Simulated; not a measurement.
NbCr$_{2}$ (cubic Laves (MgCu2 type), Fd-3m), r²SCAN (plane waves, PAW), all energies at zero smearing, with the estimated change up to a 700 eV cutoff added, with one set of potentials and settings (totals compare only within such a set). Cell of 6 atoms (2 Nb, 4 Cr): -22657.221 eV.

```tsv
element	reference phase	E (eV/atom)
Nb	Im-3m, 1 atoms in the cell	-4563.6321
Cr	Im-3m, 2 atoms in the cell, spin-polarised	-3382.7158
```

Formation energy per atom, worked out: (-22657.221 − 2×(-4563.6321) − 4×(-3382.7158))/6 = 0.151 eV/atom (15 kJ per mol of atoms), at 0 K, without zero-point energy or fitted corrections.

Measured, for comparison: ΔH_f (eV/atom) -0.03 [room temperature; 298 K; as given in Amanda Wang, Ryan Kingsbury, Matthew McDermott et al., Scientific Reports (2021), doi:10.1038/s41598-021-94550-5] against 0.15. The calculation is for a static lattice.

The workflow started from an entry of the Crystallography Open Database (COD). Its standing as an ambient phase is unchecked. The r²SCAN relaxation kept the symmetry of its start; whether a distortion lowers the energy is not shown. The workflow began spin-polarised and lost its moments. Its formation energy is positive at this level, so the cell may be metastable or incomplete. The references are the lowest solids computed at this level, not always the standard phases.

Potentials: the later of the program's two PAW sets.
